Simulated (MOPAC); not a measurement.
# C4H11N (isobutylamine): PM6-D3

Aim: the adiabatic ionisation energy of C4H11N (isobutylamine) at PM6-D3, from 2 runs. 

The results are computed with MOPAC 23.2.5.

6 further runs of the same task are left out: 6 set aside as unsound or not needed.

**Experimental background.**

CRC Handbook of Chemistry and Physics quotes, for the gas at 298.15 K: heat of formation -23.6 kcal/mol.

The runs below are set against these values where they give the same quantity.

### 1 Starting point

The species is C4H11N (16 atoms), meant as a singlet with charge 0. As SMILES, `CC(C)CN`. All atoms were displaced at random from a relaxed shape. The run starts from this shape.

Bond lengths: C1–C2 1.512 Å, C2–C3 1.528 Å, C2–C4 1.531 Å, C4–N5 1.449 Å, C1–H6 1.075 Å, C1–H7 1.102 Å, C1–H8 1.092 Å, C2–H9 1.103 Å, C3–H10 1.072 Å, C3–H11 1.080 Å, C3–H12 1.121 Å, C4–H13 1.104 Å, C4–H14 1.113 Å, N5–H15 1.026 Å, N5–H16 1.024 Å. Some angles: C1–C2–C3 111.6°, C1–C2–C4 111.2°, C3–C2–C4 112.1°, C2–C4–N5 119.2°, C1–C2–H9 107.8°, C3–C2–H9 106.6°, C4–C2–H9 107.3°, C2–C1–H6 112.2°, C2–C1–H7 111.6°, C2–C1–H8 111.5°.

### 2 A geometry optimisation at PM6-D3

run.mop

```
BONDS MULLIK DISP GNORM=0.02 CYCLES=300 PM6-D3 THREADS=1 AUX(PRECISION=6)
C4H11N

C      0.548005     0.657606    -1.297344
C      0.409075    -0.448809    -0.276579
C     -0.904440    -1.210070    -0.448600
C      0.582038     0.085390     1.147224
N     -0.361779     1.060728     1.655300
H      1.477674     1.187454    -1.196774
H     -0.264457     1.397118    -1.207456
H      0.476059     0.273436    -2.316888
H      1.220090    -1.174275    -0.454452
H     -0.994577    -1.976005     0.295509
H     -0.994792    -1.647408    -1.432351
H     -1.770640    -0.514566    -0.300177
H      0.583462    -0.765274     1.850469
H      1.589287     0.545423     1.260912
H     -0.357333     1.894285     1.056369
H     -1.315643     0.688076     1.637195
```

The run is started by

```
$ mopac run.mop
```

run.out (excerpt; [...] marks lines left out):

```text
MOPAC v23.2.5
PM6-D3 CALCULATION RESULTS
[...]
 *  GNORM      - EXIT WHEN GRADIENT NORM DROPS BELOW 0.020
[...]
           Empirical Formula: C4 H11 N  =    16 atoms
      MOLECULAR POINT GROUP   :   Cs
[...]
 CYCLE:     1 TIME:   0.008 TIME LEFT:  2.00D  GRAD.:    67.303 HEAT: -22.86814
[...]
 CYCLE:    61 TIME:   0.008 TIME LEFT:  2.00D  GRAD.:     0.019 HEAT: -25.11926
[...]
     SCF FIELD WAS ACHIEVED
[...]
                              SUM =        -25.11926 KCAL/MOL = FINAL HEAT OF FORMATION
          TOTAL ENERGY            =       -819.79952 EV
          ELECTRONIC ENERGY       =      -3559.79775 EV
          CORE-CORE REPULSION     =       2739.99823 EV
          COSMO AREA              =        126.72 SQUARE ANGSTROMS
          COSMO VOLUME            =        118.04 CUBIC ANGSTROMS
          GRADIENT NORM           =          0.01909          =       0.00477 PER ATOM
          IONIZATION POTENTIAL    =          9.294316 EV
          HOMO LUMO ENERGIES (EV) =         -9.294  3.653
          NO. OF FILLED LEVELS    =         16
          MOLECULAR WEIGHT        =         73.1376         POINT GROUP:  Cs
[...]
                             CARTESIAN COORDINATES
   1    C        0.536574409     0.674558419    -1.304440128
   2    C        0.417568028    -0.457251978    -0.278965700
   3    C       -0.919178967    -1.190136867    -0.429417349
   4    C        0.613573810     0.068043311     1.166123314
   5    N       -0.379475600     1.065541046     1.641091706
   6    H        1.471753327     1.231561904    -1.179787176
   7    H       -0.288020297     1.390315995    -1.223251229
   8    H        0.520633339     0.282355829    -2.327688203
   9    H        1.240527847    -1.191675388    -0.474557572
  10    H       -1.030668137    -1.978723637     0.322906029
  11    H       -1.001030165    -1.661639679    -1.415377992
  12    H       -1.773022865    -0.512407553    -0.327008822
  13    H        0.599149140    -0.788915406     1.875999272
[...]
              NET ATOMIC CHARGES AND DIPOLE CONTRIBUTIONS
  ATOM NO.   TYPE          CHARGE      No. of ELECS.   s-Pop       p-Pop
    1          C          -0.493680        4.4937     1.08719     3.40649
    2          C          -0.035289        4.0353     1.08682     2.94847
    3          C          -0.493683        4.4937     1.08718     3.40651
    4          C          -0.179380        4.1794     1.09925     3.08013
    5          N          -0.503921        5.5039     1.60538     3.89854
    6          H           0.151339        0.8487     0.84866
    7          H           0.147826        0.8522     0.85217
    8          H           0.152175        0.8478     0.84782
    9          H           0.117851        0.8821     0.88215
   10          H           0.151301        0.8487     0.84870
   11          H           0.152204        0.8478     0.84780
   12          H           0.147806        0.8522     0.85219
[...]
 DIPOLE           X         Y         Z       TOTAL
 POINT-CHG.     0.291    -0.637    -0.870     1.117
 HYBRID        -0.615    -0.045    -1.110     1.270
 SUM           -0.323    -0.683    -1.980     2.119
[...]
 * JOB ENDED NORMALLY *
[...]
```

Wall time 0.34 s (1 thread of Arm Neoverse N1, shared host).

Step by step:

```tsv
step	energy from the first frame kept (eV)	largest force (eV/Å)
0	0.0000	1.6245
3	-0.0881	0.2387
6	-0.0947	0.1134
9	-0.0960	0.1506
12	-0.0969	0.0573
15	-0.0972	0.0160
18	-0.0973	0.0133
21	-0.0973	0.0064
24	-0.0974	0.0112
27	-0.0975	0.0156
30	-0.0976	0.0082
33	-0.0976	0.0050
36	-0.0972	0.0407
39	-0.0976	0.0032
42	-0.0976	0.0010
45	-0.0976	0.0018
48	-0.0976	0.0028
51	-0.0976	0.0007
54	-0.0976	0.0014
57	-0.0976	0.0009
60	-0.0976	0.0004
```

After the run. Bond lengths: C1–C2 1.532 Å, C2–C3 1.532 Å, C2–C4 1.550 Å, C4–N5 1.486 Å, C1–H6 1.096 Å, C1–H7 1.095 Å, C1–H8 1.096 Å, C2–H9 1.120 Å, C3–H10 1.096 Å, C3–H11 1.096 Å, C3–H12 1.095 Å, C4–H13 1.113 Å, C4–H14 1.113 Å, N5–H15 1.016 Å, N5–H16 1.016 Å. Some angles: C1–C2–C3 110.8°, C1–C2–C4 111.3°, C3–C2–C4 111.3°, C2–C4–N5 116.2°, C1–C2–H9 108.1°, C3–C2–H9 108.1°, C4–C2–H9 107.0°, C2–C1–H6 111.5°, C2–C1–H7 112.0°, C2–C1–H8 111.1°.

[end of part 1 of 2]
